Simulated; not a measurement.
## GeS: computed property card

GeS:
```yaml
crystal:
  lattice:
    - [8.47541, 0.00000, 0.00000]
    - [0.00000, 3.59753, 0.00000]
    - [0.00000, 0.00000, 5.62417]
  atoms:
    - { symbol: Ge, position: [0.36668, 0.25000, 0.83620] }
    - { symbol: Ge, position: [0.86668, 0.25000, 0.66380] }
    - { symbol: Ge, position: [0.63332, 0.75000, 0.16380] }
    - { symbol: Ge, position: [0.13332, 0.75000, 0.33620] }
    - { symbol: S, position: [0.82079, 0.25000, 0.09705] }
    - { symbol: S, position: [0.32079, 0.25000, 0.40295] }
    - { symbol: S, position: [0.17921, 0.75000, 0.90295] }
    - { symbol: S, position: [0.67921, 0.75000, 0.59705] }
```

Space group Pnma (No. 62); conventional cell a = 8.4754 Å, b = 3.5975 Å, c = 5.6242 Å, α = β = γ = 90.00°.

Method: DFT-HSE06 with PAW potentials. The cell and atoms are relaxed at this level. Other levels are named where they apply.

### Cell and energy

| Quantity | Result |
|---|---|
| Volume per atom | 21.44 Å³ |
| Density | 4.05 g/cm³ |

### Electronic structure

| Property | Value |
|---|---|
| Band gap | 1.23 eV (indirect) |
| Valence-band maximum | on the Γ–Z line, 20 % of the way from Γ (k = 0.000, 0.000, -0.102 in fractions of the reciprocal vectors) |
| Conduction-band minimum | at T (k = 0.000, 0.500, 0.500 in fractions of the reciprocal vectors) |
| Smallest direct gap on the standard path | 1.62 eV |
| Gap with spin–orbit coupling | 1.22 eV (at the special points and the edges found without it) |

### Mechanics

| Item | Value |
|---|---|
| Bulk modulus (Birch–Murnaghan fit) | 15.6 GPa |
| Pressure derivative B′ | 12.2 |

### Charges

| Quantity | Result |
|---|---|
| Bader charges | Ge +0.91, S -0.91 e |

Measured values beside these (the calculation is for a static lattice, so differences also hold thermal and zero-point effects unless the basis says static lattice):

| quantity | measured | HSE06 | basis and source |
|---|---|---|---|
| gap (eV) | 1.65 | 1.23 (1.22 with spin–orbit coupling) | room temperature; as given in M. J. van Setten, M. Giantomassi, X. Gonze et al., Physical review. B. (2017), arXiv:1709.07349 |

Symmetry was held in the HSE06 relaxation. The volume moved by 54 % from the start of the relaxation. The hybrid was solved on a coarse mesh, the path and, where they were found, the r²SCAN edge points; its band edges are the extreme levels among these. Scalar-relativistic: spin–orbit coupling is off unless named, which matters more the heavier the elements.

Potentials: the later of the program's two PAW sets.
